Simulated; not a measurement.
With PBE in a plane-wave PAW code, MoSe2 in the hexagonal phase (P6_3/mmc; Mo on 2c, Se on 4f) relaxes to a = 3.321 Å, c = 15.151 Å. Mo has 6 nearest neighbours from 2.54 Å (trigonal prismatic); Se has 3 nearest neighbours from 2.54 Å (trigonal pyramidal). Its formation energy from the elements is -685 meV/atom, with no fitted shifts.

The Kohn–Sham gap is 1.42 eV (smallest direct gap 1.43 eV). The valence maximum lies at K and the conduction minimum on the K–Γ line, 46 % of the way from K (6 equivalent valleys). The electron mass is 0.59, 0.89, 0.96 mₑ (principal values). The hole mass is 0.63, 0.63, 7.0 mₑ (principal values).

Measured, for comparison: gap (eV) 1.09 [bulk 2H; room temperature; as given in Carlos M. O. Bastos, Rafael Besse, Juarez L. F. Da Silva et al., Physical Review Materials (2019), arXiv:1903.08112] against 1.42 (no spin–orbit coupling); a (Å) 3.289 [room temperature; 300 K; as given in arXiv:1605.07067] against 3.321; c (Å) 12.927 [room temperature; 300 K; as given in arXiv:1605.07067] against 15.151 (so far off that another phase or state, or a fault of the measured value, is possible). The calculation is for a static lattice.

The cell was relaxed with PBE under the symmetry of its start. No spin polarisation was allowed. The volume lies over 15 % above that of the usual cell of this phase: another minimum, or an error of the functional. A crystal of weakly bound layers computed without a dispersion correction: the cell and the soft elastic constants depend strongly on that. The references are the lowest solids computed at this level, not always the standard phases. Scalar-relativistic: spin–orbit coupling is off unless named, which matters more the heavier the elements.

Potentials: the later of the program's two PAW sets.
